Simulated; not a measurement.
# PH− (doublet): correlated methods under varied settings

Aim: run PH− (doublet) at one geometry under a spread of methods and options, and see what each costs and gives.

Method: the settings change from run to run; program: unnamed code, Gaussian basis.

12 further runs of the same task are left out: 6 that didn't finish, 6 set aside as unsound or not needed.

**1. The geometry**

The geometry is a PBE0/def2-TZVPD stationary point (not a proven minimum) of the parent state, kept for this charge and spin.

2 atoms, charge -1, spin multiplicity 2.

Atoms are counted from 1 here; the program's logs count them from 0.

Bond lengths: P1–H2 1.559 Å.

Geometry (Å):

```xyz
2

P     0.0000    0.0000    0.0000
H     0.0000    0.0000    1.5586
```

**2. NEVPT2(5,4)/6-31++G****

in.yaml

```yaml
crystal:
  periodic: [false, false, false]
  atoms:
    - {symbol: P, position_ang: [0.000000, 0.000000, 0.000000]}
    - {symbol: H, position_ang: [0.000000, 0.000000, 1.558600]}
basis:
  gaussian: {orbitals: "6-31++G**", fitting: {mean_field: def2-universal-jkfit}}
total_charge: -1
magnetization: {spin_polarized: false, initial_magnetization: 1}
hamiltonian: {pseudopotentials: {relativity: scalar}}
correlation: {method: sc_nevpt2, electrons: all, active_space: {window: {electrons: 5, orbitals: 4}, states: [{multiplicity: 2, weights: [1, 1]}], root: 0}}
accuracy: high
```

Command:

```sh
$ dft run in.yaml --threads 1 --pin off --events-out ev --progress --plain --max-ram 2393MiB
```

The program printed:

```text
Functional definition: HF
  name "HF"
  cite "Fock, Z. Phys. 61, 126 (1930) doi:10.1007/BF01340294"
  parent pbe
  exchange = exact_x
  correlation = 0
146 factors; integrals over basis functions are off by at most 4.1e-1 eV
mean field evaluation 1: about -9304.9725 eV, gradient 1.1e1 eV
mean field evaluation 2: about -9305.7543 eV, gradient 5.4e0 eV
mean field evaluation 4: about -9305.8728 eV, gradient 2.3e-1 eV
mean field evaluation 8: about -9305.8730 eV, gradient 2.3e-1 eV
mean field -9305.87328408 eV, -341.9845354426 hartree, gradient 2.1e-8 eV, S^2 0.750000; 2 other end points of the search recorded, 0 dependent functions left out
reference -9305.87328408 eV, -341.9845354426 hartree; 9, 8 occupied and 20, 21 virtual orbitals, 146 factors
state -9306.33625090 eV, -342.0015491592 hartree
state -9306.33625090 eV, -342.0015491592 hartree
state -9306.33625090 eV, -342.0015491592 hartree; corrected -9308.84200964 eV, -342.0936340944 hartree
state -9306.33625090 eV, -342.0015491592 hartree; corrected -9308.84200964 eV, -342.0936340944 hartree
Total energy: -9308.84200964 eV, -342.0936340944 hartree
Relativity: scalar
```

It took 0.18 s on 1 thread of Arm Neoverse V1, shared host.

From the report: 6 determinants; active occupations (of the averaged states) 1.97, 1.50, 1.50, 0.03.

**3. BCCD(T) on ROHF/def2-mTZVP**

in.yaml

```yaml
crystal:
  periodic: [false, false, false]
  atoms:
    - {symbol: P, position_ang: [0.000000, 0.000000, 0.000000]}
    - {symbol: H, position_ang: [0.000000, 0.000000, 1.558600]}
basis:
  gaussian: {orbitals: def2-mTZVP}
total_charge: -1
magnetization: {spin_polarized: false, initial_magnetization: 1}
correlation: {method: bccd_t, electrons: valence}
output: {forces: true}
```

Same command.

The program printed (excerpt; [...] marks lines left out):

```text
Functional definition: HF
  name "HF"
  cite "Fock, Z. Phys. 61, 126 (1930) doi:10.1007/BF01340294"
  parent pbe
[...]
210 factors; integrals over basis functions are off by at most 7.8e-4 eV
[...]
mean field -9286.13812004 eV, -341.2592815408 hartree, gradient 3.7e-6 eV, S^2 0.750000; 2 other end points of the search recorded, 0 dependent functions left out
5 core orbitals not correlated: weight in the atoms' cores, before any rotation towards them, 1.000 or more for the frozen orbitals, at most 0.000 for the correlated occupied ones
reference -9286.13812004 eV, -341.2592815408 hartree; 4, 3 occupied and 16, 17 virtual orbitals, 210 factors
second order -2.43454490 eV of doubles, -0.04963286 eV of singles
cycle   1  -2.88706639 eV  change   -4.0e-1 eV  update   5.2e-2
[...]
cycle  10  -3.03991538 eV  change   -3.8e-7 eV  update   1.7e-6
perturbative correction -0.07891488 eV, -0.0029000684 hartree
[...]
Total energy: -9289.25695030 eV, -341.3738964390 hartree
Atom 0 at     0.000000     0.000000     0.000000 Å, force     0.000000     0.000000     1.173825 eV/Å
Atom 1 at     0.000000     0.000000     1.558600 Å, force     0.000000     0.000000    -1.173825 eV/Å
Dipole moment:     0.000000    -0.000000     0.037911 e Å
```

Run time: 0.63 s. Hardware: 1 thread of Arm Neoverse V1, shared host.

From the report: correlation -3.1188 eV; largest double amplitude 0.07.

**4. CCSDT(Q)/B on UHF/6-31++G****

in.yaml

```yaml
crystal:
  periodic: [false, false, false]
  atoms:
    - {symbol: P, position_ang: [0.000000, 0.000000, 0.000000]}
    - {symbol: H, position_ang: [0.000000, 0.000000, 1.558600]}
basis:
  gaussian: {orbitals: "6-31++G**"}
total_charge: -1
magnetization: {spin_polarized: true, initial_magnetization: 1}
hamiltonian: {pseudopotentials: {relativity: scalar}}
correlation: {method: ccsdt_q_b, electrons: outside_noble_gas}
accuracy: high
scf: {omitted_lower_state_checks: [cluster_reference]}
```

The command is unchanged.

The program printed (excerpt; [...] marks lines left out):

```text
Functional definition: HF
  name "HF"
  cite "Fock, Z. Phys. 61, 126 (1930) doi:10.1007/BF01340294"
  parent pbe
[...]
441 factors; integrals over basis functions are off by at most 4.1e-9 eV
[...]
mean field -9305.94428567 eV, -341.9871447029 hartree, gradient 3.2e-8 eV, S^2 0.762672; 7 other end points of the search recorded, 0 dependent functions left out
5 core orbitals not correlated: weight in the atoms' cores, before any rotation towards them, 1.000 or more for the frozen orbitals, at most 0.000 for the correlated occupied ones
reference -9305.94428567 eV, -341.9871447029 hartree; 4, 3 occupied and 20, 21 virtual orbitals, 441 factors
second order -2.60908237 eV of doubles, -0.00000000 eV of singles
cycle   1  -3.00353694 eV  change   -3.9e-1 eV  update   6.1e-2
[...]
cycle  29  -3.28641217 eV  change  -3.2e-10 eV  update  5.1e-10
perturbative correction -0.00348045 eV, -0.0001279043 hartree
Total energy: -9309.23417830 eV, -342.1080460269 hartree
Relativity: scalar
Checks for a lower state left out: cluster_reference
```

It took 4.8 s on 1 thread of Arm Neoverse V1, shared host.

From the report: ⟨S²⟩ of the determinant 0.763 (pure doublet: 0.75); correlation -3.2899 eV; T1 0.017; largest double amplitude 0.10.

**5. MP2 on UHF/cc-pVTZ-DK**

in.yaml

```yaml
crystal:
  periodic: [false, false, false]
  atoms:
    - {symbol: P, position_ang: [0.000000, 0.000000, 0.000000]}
    - {symbol: H, position_ang: [0.000000, 0.000000, 1.558600]}
basis:
  gaussian: {orbitals: cc-pVTZ-DK}
total_charge: -1
magnetization: {spin_polarized: true, initial_magnetization: 1}
correlation: {method: mp2, electrons: outside_noble_gas}
output: {forces: true}
```

Launched as before.

The program printed (excerpt; [...] marks lines left out):

```text
Functional definition: HF
  name "HF"
  cite "Fock, Z. Phys. 61, 126 (1930) doi:10.1007/BF01340294"
  parent pbe
[...]
270 factors; integrals over basis functions are off by at most 9.1e-4 eV
[...]
mean field -9308.70983935 eV, -342.0887769261 hartree, gradient 2.8e-6 eV, S^2 0.765209; 2 other end points of the search recorded, 0 dependent functions left out
5 core orbitals not correlated: weight in the atoms' cores, before any rotation towards them, 1.000 or more for the frozen orbitals, at most 0.000 for the correlated occupied ones
reference -9308.70983935 eV, -342.0887769261 hartree; 4, 3 occupied and 39, 40 virtual orbitals, 270 factors
second order -3.78353656 eV of doubles, -0.00000000 eV of singles
[...]
Total energy: -9312.49337592 eV, -342.2278193302 hartree
Relativity: scalar
Atom 0 at     0.000000     0.000000     0.000000 Å, force    -0.000000    -0.000000     1.709584 eV/Å
Atom 1 at     0.000000     0.000000     1.558600 Å, force     0.000000     0.000000    -1.709584 eV/Å
Dipole moment:     0.000000     0.000000    -0.006087 e Å
```

Run time: 0.42 s. Hardware: 1 thread of Arm Neoverse V1, shared host.

From the report: ⟨S²⟩ of the determinant 0.765 (pure doublet: 0.75).

**6. BCCD(T) on ROHF/6-31++G****

in.yaml

```yaml
crystal:
  periodic: [false, false, false]
  atoms:
    - {symbol: P, position_ang: [0.000000, 0.000000, 0.000000]}
    - {symbol: H, position_ang: [0.000000, 0.000000, 1.558600]}
basis:
  gaussian: {orbitals: "6-31++G**"}
total_charge: -1
magnetization: {spin_polarized: false, initial_magnetization: 1}
correlation: {method: bccd_t, electrons: valence}
accuracy: high
```

Launched as before.

The program printed (excerpt; [...] marks lines left out):

```text
Functional definition: HF
  name "HF"
  cite "Fock, Z. Phys. 61, 126 (1930) doi:10.1007/BF01340294"
  parent pbe
[...]
443 factors; integrals over basis functions are off by at most 4.1e-9 eV
[...]
mean field -9285.95685141 eV, -341.2526200418 hartree, gradient 1.7e-8 eV, S^2 0.750000; 3 other end points of the search recorded, 0 dependent functions left out
[...]
determinant -9285.95685141 eV, -341.2526200418 hartree, with singles and doubles -9289.20964192 eV, -341.3721578880 hartree
determinant -9282.65540328 eV, -341.1312940607 hartree, with singles and doubles -9286.02009724 eV, -341.2549442831 hartree
5 core orbitals not correlated: weight in the atoms' cores, before any rotation towards them, 1.000 or more for the frozen orbitals, at most 0.000 for the correlated occupied ones
reference -9285.95685141 eV, -341.2526200418 hartree; 4, 3 occupied and 20, 21 virtual orbitals, 443 factors
second order -2.63910043 eV of doubles, -0.04970570 eV of singles
cycle   1  -3.25081247 eV  change    2.0e-3 eV  update   2.5e-3
[...]
cycle  22  -3.24997006 eV  change  -3.0e-10 eV  update  1.9e-10
perturbative correction -0.09490515 eV, -0.0034877000 hartree
Total energy: -9289.30172663 eV, -341.3755419387 hartree
```

It took 1.2 s on 1 thread of Arm Neoverse V1, shared host.

From the report: correlation -3.3449 eV; largest double amplitude 0.09.

**7. NEVPT4(SD)(1,2)/6-31++G****

in.yaml

```yaml
crystal:
  periodic: [false, false, false]
  atoms:
    - {symbol: P, position_ang: [0.000000, 0.000000, 0.000000]}
    - {symbol: H, position_ang: [0.000000, 0.000000, 1.558600]}
basis:
  gaussian: {orbitals: "6-31++G**", point_charges: [{charge: -1.00, position_ang: [4.819, -0.363, -0.168]}]}
total_charge: -1
magnetization: {spin_polarized: false, initial_magnetization: 1}
correlation: {method: fic_nevpt4_sd, electrons: all, active_space: {window: {electrons: 1, orbitals: 2}, states: [{multiplicity: 2, weights: [0.5, 1]}], root: 1}}
```

Same command.

The program printed (excerpt; [...] marks lines left out):

```text
Functional definition: HF
  name "HF"
  cite "Fock, Z. Phys. 61, 126 (1930) doi:10.1007/BF01340294"
  parent pbe
[...]
423 factors; integrals over basis functions are off by at most 1.9e-7 eV
[...]
mean field -9283.13165759 eV, -341.1487960838 hartree, gradient 1.4e-6 eV, S^2 0.750000; 5 other end points of the search recorded, 0 dependent functions left out
reference -9283.13165759 eV, -341.1487960838 hartree; 9, 8 occupied and 20, 21 virtual orbitals, 423 factors
state -9282.81684251 eV, -341.1372268430 hartree
state -9280.22643352 eV, -341.0420310683 hartree
state -9282.81684251 eV, -341.1372268430 hartree; corrected -9286.71568487 eV, -341.2805066570 hartree
state -9280.22643352 eV, -341.0420310683 hartree; corrected -9283.91179957 eV, -341.1774657726 hartree
Total energy: -9283.91179957 eV, -341.1774657726 hartree
```

Wall time 0.54 s (1 thread of Arm Neoverse V1, shared host).

From the report: 2 determinants; active occupations (of the averaged states) 0.67, 0.33.

**8. MRCISD+Q(relaxed)(5,6)/6-31G***

in.yaml

```yaml
crystal:
  periodic: [false, false, false]
  atoms:
    - {symbol: P, position_ang: [0.000000, 0.000000, 0.000000]}
    - {symbol: H, position_ang: [0.000000, 0.000000, 1.558600]}
basis:
  gaussian: {orbitals: "6-31G*"}
total_charge: -1
magnetization: {spin_polarized: false, initial_magnetization: 1}
correlation: {method: fic_mrcisd_q_relaxed, electrons: outside_noble_gas, active_space: {window: {electrons: 5, orbitals: 6}, states: [{multiplicity: 2, weights: [1, 1, 1]}], root: 2}}
```

The command is unchanged.

The program printed (excerpt; [...] marks lines left out):

```text
Functional definition: HF
  name "HF"
  cite "Fock, Z. Phys. 61, 126 (1930) doi:10.1007/BF01340294"
  parent pbe
[...]
317 factors; integrals over basis functions are off by at most 4.5e-8 eV
[...]
mean field -9285.45065101 eV, -341.2340175200 hartree, gradient 3.2e-6 eV, S^2 0.750000; 2 other end points of the search recorded, 0 dependent functions left out
reference -9285.45065101 eV, -341.2340175200 hartree; 9, 8 occupied and 12, 13 virtual orbitals, 317 factors
state -9286.19305467 eV, -341.2613003515 hartree
state -9286.17982254 eV, -341.2608140794 hartree
state -9281.87756378 eV, -341.1027089862 hartree
contracted CI cycle   1: correlation 0.00000000 eV, 0.0000000000 hartree, residual 1.07e1 eV
contracted CI cycle   2: correlation -2.07691114 eV, -0.0763250767 hartree, residual 2.22e0 eV
[...]
contracted CI cycle  15: correlation -2.61327838 eV, -0.0960362090 hartree, residual 1.18e-2 eV
contracted CI cycle  16: correlation -2.61328182 eV, -0.0960363355 hartree, residual 5.78e-3 eV
contracted CI cycle  17: correlation -2.61328181 eV, -0.0960363353 hartree, residual 6.33e-3 eV
contracted CI cycle  18: correlation -2.61328185 eV, -0.0960363367 hartree, residual 7.67e-3 eV
contracted CI cycle  19: correlation -2.61328284 eV, -0.0960363729 hartree, residual 2.21e-3 eV
contracted CI cycle  20: correlation -2.61328293 eV, -0.0960363764 hartree, residual 9.38e-4 eV
contracted CI cycle  21: correlation -2.61328293 eV, -0.0960363762 hartree, residual 9.65e-4 eV
contracted CI cycle  22: correlation -2.61328294 eV, -0.0960363768 hartree, residual 8.24e-4 eV
contracted CI cycle  23: correlation -2.61328296 eV, -0.0960363775 hartree, residual 4.62e-4 eV
state -9281.87756378 eV, -341.1027089862 hartree; corrected -9284.68261577 eV, -341.2057927457 hartree
Total energy: -9284.68261577 eV, -341.2057927457 hartree
```

It took 2 s on 1 thread of Arm Neoverse V1, shared host.

From the report: 300 determinants; active occupations (of the averaged states) 1.66, 1.66, 1.64, 0.03, 0.01, 0.01.

**9. CCSDT/6-31++G****

in.yaml

```yaml
crystal:
  periodic: [false, false, false]
  atoms:
    - {symbol: P, position_ang: [0.000000, 0.000000, 0.000000]}
    - {symbol: H, position_ang: [0.000000, 0.000000, 1.558600]}
basis:
  gaussian: {orbitals: "6-31++G**"}
total_charge: -1
magnetization: {spin_polarized: true, initial_magnetization: 1}
hamiltonian: {xc: {name: PBE0}}
correlation: {method: ccsdt, electrons: all}
```

The command is unchanged.

The program printed (excerpt; [...] marks lines left out):

```text
Functional definition: PBE0
  name "PBE0"
  cite "Adamo & Barone, J. Chem. Phys. 110, 6158 (1999) doi:10.1063/1.478522"
  cite "Perdew, Burke & Ernzerhof, Phys. Rev. Lett. 77, 3865 (1996) doi:10.1103/PhysRevLett.77.3865"
  parent pbe
[...]
423 factors; integrals over basis functions are off by at most 1.9e-7 eV
[...]
mean field -9299.76864094 eV, -341.7601939450 hartree, gradient 5.0e-6 eV, S^2 0.754142; 1 other end points of the search recorded, 0 dependent functions left out
reference -9285.92016662 eV, -341.2512719004 hartree; 9, 8 occupied and 20, 21 virtual orbitals, 423 factors
second order -3.02275665 eV of doubles, -0.10019519 eV of singles
cycle   1  -3.43409855 eV  change   -3.1e-1 eV  update   5.6e-2
[...]
cycle  16  -3.70179424 eV  change    5.3e-7 eV  update   1.3e-6
Total energy: -9289.62196086 eV, -341.3873103296 hartree
```

It took 8 s on 1 thread of Arm Neoverse V1, shared host.

From the report: ⟨S²⟩ of the determinant 0.754 (pure doublet: 0.75); correlation -3.7018 eV; T1 0.008; largest double amplitude 0.09. The orbitals are Kohn-Sham ones, so correlation energy and T1 don't compare with those on Hartree-Fock orbitals.

**10. BCCD(T)/6-31++G****

in.yaml

```yaml
crystal:
  periodic: [false, false, false]
  atoms:
    - {symbol: P, position_ang: [0.000000, 0.000000, 0.000000]}
    - {symbol: H, position_ang: [0.000000, 0.000000, 1.558600]}
basis:
  gaussian: {orbitals: "6-31++G**", point_charges: [{charge: 0.50, position_ang: [3.471, 0.212, -0.947]}]}
total_charge: -1
magnetization: {spin_polarized: true, initial_magnetization: 1}
hamiltonian: {xc: {name: PBE}}
correlation: {method: bccd_t, electrons: valence}
accuracy: high
```

Same command.

The program printed (excerpt; [...] marks lines left out):

```text
Functional definition: PBE
  name "PBE"
  cite "Perdew, Burke & Ernzerhof, Phys. Rev. Lett. 77, 3865 (1996) doi:10.1103/PhysRevLett.77.3865"
  parent pbe
[...]
443 factors; integrals over basis functions are off by at most 4.1e-9 eV
[...]
mean field -9301.27455157 eV, -341.8155351400 hartree, gradient 4.0e-8 eV, S^2 0.755283; 4 other end points of the search recorded, 0 dependent functions left out
5 core orbitals not correlated: weight in the atoms' cores, before any rotation towards them, 1.000 or more for the frozen orbitals, at most 0.000 for the correlated occupied ones
reference -9288.06104247 eV, -341.3299476370 hartree; 4, 3 occupied and 20, 21 virtual orbitals, 443 factors
second order -2.75886686 eV of doubles, -0.10647671 eV of singles
cycle   1  -3.19126733 eV  change   -3.3e-1 eV  update   5.1e-2
[...]
cycle  33  -3.34386571 eV  change   1.6e-10 eV  update  6.4e-10
perturbative correction -0.10007854 eV, -0.0036778186 hartree
Total energy: -9291.50498673 eV, -341.4565102540 hartree
```

Run time: 2.5 s. Hardware: 1 thread of Arm Neoverse V1, shared host.

From the report: ⟨S²⟩ of the determinant 0.755 (pure doublet: 0.75); correlation -3.4439 eV; largest double amplitude 0.09.

**11. The runs in one table**

Where basis and cores are those of an earlier FCI/6-31++G** run (-9289.3253 eV), and the state is the same kind, the miss against it is given.

```csv
level,correlated,functions,energy (eV),from FCI (meV),time
"NEVPT2(5,4)/6-31++G** (lowest root of an average, relativity set)",all,29,-9308.8420,,0.18 s
BCCD(T) on ROHF/def2-mTZVP,valence,25,-9289.2570,,0.63 s
CCSDT(Q)/B on UHF/6-31++G** (relativity set),outside noble gas,29,-9309.2342,,4.8 s
MP2 on UHF/cc-pVTZ-DK,outside noble gas,48,-9312.4934,,0.42 s
BCCD(T) on ROHF/6-31++G**,valence,29,-9289.3017,23.6,1.2 s
"NEVPT4(SD)(1,2)/6-31++G** (excited root 1 of an average, beside a point charge)",all,29,-9283.9118,,0.54 s
"MRCISD+Q(relaxed)(5,6)/6-31G* (excited root 2 of an average)",outside noble gas,21,-9284.6826,,2 s
CCSDT/6-31++G** (on PBE0 orbitals),all,29,-9289.6220,,8 s
"BCCD(T)/6-31++G** (beside a point charge, on PBE orbitals)",valence,29,-9291.5050,,2.5 s
```

**12. What came out**

```
quantity                                                                      value
    runs                                                                          9
quickest  NEVPT2(5,4)/6-31++G** (lowest root of an average, relativity set), 0.18 s
 slowest                                    CCSDT/6-31++G** (on PBE0 orbitals), 8 s
```

In words: Total energies in different bases, with other cores or another treatment of relativity can't be set against each other. CCSDT/6-31++G** (on PBE0 orbitals) took 45 times as long as NEVPT2(5,4)/6-31++G** (lowest root of an average, relativity set); the jobs differ in more than the method.
